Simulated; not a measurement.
# AlH₃+ (doublet): one geometry, many settings at angle H2–Al1–H3 = 103.0°

What do other methods and options give for AlH₃+ (doublet) at this geometry, and how long do they take?

Program: an electronic-structure code, Gaussian basis. Level of theory: the settings change from run to run. These are calculated values, not measurements.

11 further runs of the same task are left out: 4 for a known fault of the program, 5 that didn't finish, 2 set aside as unsound or not needed.

## Step 1: What is computed

The geometry derives from a PBE0/def2-TZVP stationary point (not a proven minimum). One angle is set to the value named; bond lengths are kept.

4 atoms, charge 1, spin multiplicity 2.

Atoms are counted from 1 here; the program's logs count them from 0.

Bond lengths: Al1–H2 1.560 Å, Al1–H3 1.560 Å. Angles: H2–Al1–H3 103.0°.

## Step 2: NEVPT2(3,4)/6-31G*

in.yaml

```yaml
crystal:
  periodic: [false, false, false]
  atoms:
    - {symbol: Al, position_ang: [0.000000, 0.003240, 0.000000]}
    - {symbol: H, position_ang: [0.000000, 0.974601, -1.221167]}
    - {symbol: H, position_ang: [0.000000, 0.974600, 1.221167]}
    - {symbol: H, position_ang: [0.000000, -2.035932, 0.000000]}
basis:
  gaussian: {orbitals: "6-31G*"}
total_charge: 1
magnetization: {spin_polarized: false, initial_magnetization: 1}
correlation: {method: sc_nevpt2, electrons: outside_noble_gas, active_space: {window: {electrons: 3, orbitals: 4}}}
scf: {lower_state_search: full}
output: {forces: true}
```

Started as:

```bash
$ dft run in.yaml --threads 1 --pin off --events-out ev --progress --plain --max-ram 2393MiB
```

What it wrote:

```text
Functional definition: HF
  name "HF"
  cite "Fock, Z. Phys. 61, 126 (1930) doi:10.1007/BF01340294"
  parent pbe
  exchange = exact_x
  correlation = 0
261 factors; integrals over basis functions are off by at most 6.3e-4 eV
mean field evaluation 1: about -6617.0030 eV, gradient 1.0e1 eV
mean field evaluation 2: about -6617.0072 eV, gradient 1.0e1 eV
mean field evaluation 4: about -6618.2265 eV, gradient 1.6e0 eV
mean field evaluation 8: about -6618.2494 eV, gradient 4.5e-5 eV
mean field evaluation 16: about -6617.1645 eV, gradient 1.2e-2 eV
mean field evaluation 32: about -6617.1645 eV, gradient 1.2e-2 eV
mean field evaluation 64: about -6618.2253 eV, gradient 1.6e0 eV
mean field -6618.24939593 eV, -243.2161792897 hartree, gradient 4.7e-7 eV, S^2 0.750000; 7 other end points of the search recorded, 0 dependent functions left out
reference -6618.24939593 eV, -243.2161792897 hartree; 8, 7 occupied and 17, 18 virtual orbitals, 261 factors
state -6618.85378441 eV, -243.2383901569 hartree
state -6618.85378441 eV, -243.2383901569 hartree; corrected -6619.56339031 eV, -243.2644676925 hartree
the calculation of the forces begins
WARN: the results are in doubt because the forces break the atoms' symmetry
Total energy: -6619.56339031 eV, -243.2644676925 hartree
Atom 0 at     0.000000     0.003240     0.000000 Å, force     0.000000     1.573539    -0.468074 eV/Å
Atom 1 at     0.000000     0.974601    -1.221167 Å, force    -0.000000    -0.936887    -1.003017 eV/Å
Atom 2 at     0.000000     0.974600     1.221167 Å, force     0.000000    -0.693915     1.418622 eV/Å
Atom 3 at     0.000000    -2.035932     0.000000 Å, force    -0.000000     0.057263     0.052469 eV/Å
Dipole moment:    -0.000000    -0.666523     0.028883 e Å
In doubt: the forces break the atoms' symmetry
```

It took 1.8 s on 1 thread of Arm Neoverse N1, shared host.

From the report: 24 determinants; active occupations 1.95, 1.00, 0.04, 0.00. The program marks this result as in doubt; its last lines say why.

## Step 3: FCI/STO-3G

Edit in.yaml of step 2 so:

```diff
@@ -8,7 +8,6 @@
 basis:
-  gaussian: {orbitals: "6-31G*"}
+  gaussian: {orbitals: STO-3G}
 total_charge: 1
 magnetization: {spin_polarized: false, initial_magnetization: 1}
-correlation: {method: sc_nevpt2, electrons: outside_noble_gas, active_space: {window: {electrons: 3, orbitals: 4}}}
-scf: {lower_state_search: full}
+correlation: {method: fci, electrons: all}
 output: {forces: true}
```

Same command.

What it wrote, cut to the lines that bear on the results:

```text
Functional definition: HF
  name "HF"
  cite "Fock, Z. Phys. 61, 126 (1930) doi:10.1007/BF01340294"
  parent pbe
[...]
182 factors; integrals over basis functions are off by at most 3.1e-8 eV
[...]
mean field -6541.21423913 eV, -240.3851894939 hartree, gradient 2.8e-6 eV, S^2 0.750000; 3 other end points of the search recorded, 0 dependent functions left out
reference -6541.21423913 eV, -240.3851894939 hartree; 8, 7 occupied and 4, 5 virtual orbitals, 182 factors
state -6542.88708170 eV, -240.4466653244 hartree
[...]
Total energy: -6542.88708170 eV, -240.4466653244 hartree
Atom 0 at     0.000000     0.003240     0.000000 Å, force    -0.000000     2.952795     0.000000 eV/Å
Atom 1 at     0.000000     0.974601    -1.221167 Å, force     0.000000    -1.721622    -0.534756 eV/Å
Atom 2 at     0.000000     0.974600     1.221167 Å, force    -0.000000    -1.721622     0.534755 eV/Å
Atom 3 at     0.000000    -2.035932     0.000000 Å, force     0.000000     0.490448     0.000000 eV/Å
Dipole moment:    -0.000000    -0.576915    -0.000000 e Å
```

Run time: 2.3 s. Hardware: 1 thread of Arm Neoverse N1, shared host.

From the report: 98,098 determinants, symmetry A1.

## Step 4: MRCISD+Q(relaxed)(5,7)/STO-3G

Edit in.yaml of step 3 so:

```diff
@@ -11,3 +11,2 @@
 magnetization: {spin_polarized: false, initial_magnetization: 1}
-correlation: {method: fci, electrons: all}
-output: {forces: true}
+correlation: {method: fic_mrcisd_q_relaxed, electrons: outside_noble_gas, active_space: {window: {electrons: 5, orbitals: 7}}}
```

Launched as before.

What it wrote, cut to the lines that bear on the results:

```text
Functional definition: HF
  name "HF"
  cite "Fock, Z. Phys. 61, 126 (1930) doi:10.1007/BF01340294"
  parent pbe
[...]
129 factors; integrals over basis functions are off by at most 1.8e-5 eV
[...]
mean field -6541.21421226 eV, -240.3851885064 hartree, gradient 2.4e-6 eV, S^2 0.750000; 3 other end points of the search recorded, 0 dependent functions left out
reference -6541.21421226 eV, -240.3851885064 hartree; 8, 7 occupied and 4, 5 virtual orbitals, 129 factors
state -6542.67977957 eV, -240.4390471116 hartree
contracted CI cycle   1: correlation 0.00000000 eV, 0.0000000000 hartree, residual 1.75e-24 eV
contracted CI cycle   2: correlation 0.00000000 eV, 0.0000000000 hartree, residual 1.75e-24 eV
contracted CI cycle   3: correlation 0.00000000 eV, 0.0000000000 hartree, residual 1.75e-24 eV
state -6542.67977957 eV, -240.4390471116 hartree; corrected -6542.67977957 eV, -240.4390471116 hartree
Total energy: -6542.67977957 eV, -240.4390471116 hartree
```

Run time: 1 s. Hardware: 1 thread of Arm Neoverse N1, shared host.

From the report: 196 determinants; active occupations 1.96, 1.93, 1.01, 0.07, 0.03, 0.01, 0.01.

## Step 5: NEVPT2(3,8)/def2-mTZVP

in.yaml

```yaml
crystal:
  periodic: [false, false, false]
  atoms:
    - {symbol: Al, position_ang: [0.000000, 0.003240, 0.000000]}
    - {symbol: H, position_ang: [0.000000, 0.974601, -1.221167]}
    - {symbol: H, position_ang: [0.000000, 0.974600, 1.221167]}
    - {symbol: H, position_ang: [0.000000, -2.035932, 0.000000]}
basis:
  gaussian: {orbitals: def2-mTZVP, point_charges: [{charge: -1.00, position_ang: [4.663, 0.836, 0.153]}]}
total_charge: 1
magnetization: {spin_polarized: false, initial_magnetization: 1}
correlation: {method: sc_nevpt2, electrons: outside_noble_gas, active_space: {window: {electrons: 3, orbitals: 8}, states: [{multiplicity: 2, weights: [1, 1]}, {multiplicity: 4, weights: [1]}], root: 1}}
```

The command is unchanged.

What it wrote, cut to the lines that bear on the results:

```text
Functional definition: HF
  name "HF"
  cite "Fock, Z. Phys. 61, 126 (1930) doi:10.1007/BF01340294"
  parent pbe
[...]
517 factors; integrals over basis functions are off by at most 2.2e-7 eV
[...]
mean field -6621.71432711 eV, -243.3435131623 hartree, gradient 4.4e-6 eV, S^2 0.750000; 2 other end points of the search recorded, 0 dependent functions left out
reference -6621.71432711 eV, -243.3435131623 hartree; 8, 7 occupied and 23, 24 virtual orbitals, 517 factors
state -6622.23543716 eV, -243.3626636031 hartree
state -6621.41918112 eV, -243.3326667470 hartree
state -6622.23543716 eV, -243.3626636031 hartree; corrected -6623.07001109 eV, -243.3933336295 hartree
state -6621.41918112 eV, -243.3326667470 hartree; corrected -6622.32837139 eV, -243.3660788732 hartree
state -6617.69748363 eV, -243.1958968869 hartree
state -6617.69748363 eV, -243.1958968869 hartree; corrected -6618.62210726 eV, -243.2298761785 hartree
Total energy: -6622.32837139 eV, -243.3660788732 hartree
```

Wall time 3 s (1 thread of Arm Neoverse N1, shared host).

From the report: 224 determinants; active occupations (of the averaged states) 1.31, 1.27, 0.39, 0.01, 0.01, 0.00, 0.00, 0.00.

## Step 6: CCSDT(Q)/B on ROHF/STO-3G

in.yaml

```yaml
crystal:
  periodic: [false, false, false]
  atoms:
    - {symbol: Al, position_ang: [0.000000, 0.003240, 0.000000]}
    - {symbol: H, position_ang: [0.000000, 0.974601, -1.221167]}
    - {symbol: H, position_ang: [0.000000, 0.974600, 1.221167]}
    - {symbol: H, position_ang: [0.000000, -2.035932, 0.000000]}
basis:
  gaussian: {orbitals: STO-3G}
total_charge: 1
magnetization: {spin_polarized: false, initial_magnetization: 1}
correlation: {method: ccsdt_q_b, electrons: outside_noble_gas}
scf: {omitted_lower_state_checks: [cluster_reference]}
output: {forces: true}
```

Same command.

What it wrote, cut to the lines that bear on the results:

```text
Functional definition: HF
  name "HF"
  cite "Fock, Z. Phys. 61, 126 (1930) doi:10.1007/BF01340294"
  parent pbe
[...]
182 factors; integrals over basis functions are off by at most 3.1e-8 eV
[...]
mean field -6541.21423913 eV, -240.3851894939 hartree, gradient 2.8e-6 eV, S^2 0.750000; 3 other end points of the search recorded, 0 dependent functions left out
5 core orbitals not correlated: weight in the atoms' cores, before any rotation towards them, 0.999 or more for the frozen orbitals, at most 0.001 for the correlated occupied ones
reference -6541.21423913 eV, -240.3851894939 hartree; 3, 2 occupied and 4, 5 virtual orbitals, 182 factors
second order -0.87695359 eV of doubles, -0.00541662 eV of singles
cycle   1  -1.19019958 eV  change   -3.1e-1 eV  update   6.1e-2
[...]
cycle  13  -1.46483701 eV  change    5.2e-8 eV  update   3.6e-7
perturbative correction 0.00022675 eV, 0.0000083329 hartree
[...]
Total energy: -6542.67884940 eV, -240.4390129284 hartree
Atom 0 at     0.000000     0.003240     0.000000 Å, force    -0.000000     2.957096     0.000000 eV/Å
Atom 1 at     0.000000     0.974601    -1.221167 Å, force    -0.000000    -1.718806    -0.536745 eV/Å
Atom 2 at     0.000000     0.974600     1.221167 Å, force    -0.000000    -1.718806     0.536745 eV/Å
Atom 3 at     0.000000    -2.035932     0.000000 Å, force    -0.000000     0.480516     0.000000 eV/Å
Dipole moment:    -0.000000    -0.576477    -0.000000 e Å
Checks for a lower state left out: cluster_reference
```

Run time: 2.7 s. Hardware: 1 thread of Arm Neoverse N1, shared host.

From the report: correlation -1.4646 eV; T1 0.030; largest double amplitude 0.09.

## Step 7: CCSD(T) on UHF/aug-cc-pVDZ

in.yaml

```yaml
crystal:
  periodic: [false, false, false]
  atoms:
    - {symbol: Al, position_ang: [0.000000, 0.003240, 0.000000]}
    - {symbol: H, position_ang: [0.000000, 0.974601, -1.221167]}
    - {symbol: H, position_ang: [0.000000, 0.974600, 1.221167]}
    - {symbol: H, position_ang: [0.000000, -2.035932, 0.000000]}
basis:
  gaussian: {orbitals: aug-cc-pVDZ}
total_charge: 1
magnetization: {spin_polarized: true, initial_magnetization: 1}
correlation: {method: ccsd_t, electrons: valence}
accuracy: high
scf: {lower_state_search: off}
output: {forces: true}
```

The command is unchanged.

What it wrote, cut to the lines that bear on the results:

```text
Functional definition: HF
  name "HF"
  cite "Fock, Z. Phys. 61, 126 (1930) doi:10.1007/BF01340294"
  parent pbe
[...]
1059 factors; integrals over basis functions are off by at most 3.3e-9 eV
[...]
mean field -6618.83551033 eV, -243.2377185967 hartree, gradient 8.6e-9 eV, S^2 0.758986; 0 other end points of the search recorded, 0 dependent functions left out
5 core orbitals not correlated: weight in the atoms' cores, before any rotation towards them, 1.000 or more for the frozen orbitals, at most 0.000 for the correlated occupied ones
reference -6618.83551033 eV, -243.2377185967 hartree; 3, 2 occupied and 46, 47 virtual orbitals, 1059 factors
second order -1.55528412 eV of doubles, -0.00000000 eV of singles
cycle   1  -1.92273126 eV  change   -3.7e-1 eV  update   5.5e-2
[...]
cycle  26  -2.12680868 eV  change   1.8e-10 eV  update  2.9e-10
perturbative correction -0.03157316 eV, -0.0011602920 hartree
[...]
Total energy: -6620.99389216 eV, -243.3170376660 hartree
Atom 0 at     0.000000     0.003240     0.000000 Å, force     0.000000     1.538171     0.000000 eV/Å
Atom 1 at     0.000000     0.974601    -1.221167 Å, force    -0.000000    -0.807005    -1.204679 eV/Å
Atom 2 at     0.000000     0.974600     1.221167 Å, force    -0.000000    -0.807006     1.204679 eV/Å
Atom 3 at     0.000000    -2.035932     0.000000 Å, force    -0.000000     0.075839     0.000000 eV/Å
Dipole moment:    -0.000000    -0.713611    -0.000000 e Å
Checks for a lower state left out: starts, cluster_reference, orbital_swaps, neighbouring_geometries, increment
```

Run time: 16 s. Hardware: 1 thread of Arm Neoverse N1, shared host; peak memory 0.34 GiB.

From the report: ⟨S²⟩ of the determinant 0.759 (pure doublet: 0.75); correlation -2.1584 eV; T1 0.023; largest double amplitude 0.06.

## Step 8: All runs side by side

Where basis and cores are those of an earlier FCI/aug-cc-pVDZ run (-6621.0081 eV), and the state is the same kind, the miss against it is given. † marks a result that the program doubts.

```
                                                                       level         correlated  functions  energy (eV)  from FCI (meV)   time
                                                        NEVPT2(3,4)/6-31G* †  outside noble gas         25   -6619.5634                  1.8 s
                                                                  FCI/STO-3G                all         12   -6542.8871                  2.3 s
                                               MRCISD+Q(relaxed)(5,7)/STO-3G  outside noble gas         12   -6542.6798                    1 s
NEVPT2(3,8)/def2-mTZVP (excited root 1 of an average, beside a point charge)  outside noble gas         31   -6622.3284                    3 s
                                                   CCSDT(Q)/B on ROHF/STO-3G  outside noble gas         12   -6542.6788                  2.7 s
                                                  CCSD(T) on UHF/aug-cc-pVDZ            valence         54   -6620.9939            14.2   16 s
```

## Step 9: Summary of results

| quantity | value |
| --- | --- |
| runs | 6 |
| quickest | MRCISD+Q(relaxed)(5,7)/STO-3G, 1 s |
| slowest | CCSD(T) on UHF/aug-cc-pVDZ, 16 s |

**Reading.** Total energies in different bases, with other cores or another treatment of relativity can't be set against each other. CCSD(T) on UHF/aug-cc-pVDZ took 15 times as long as MRCISD+Q(relaxed)(5,7)/STO-3G; the jobs differ in more than the method.
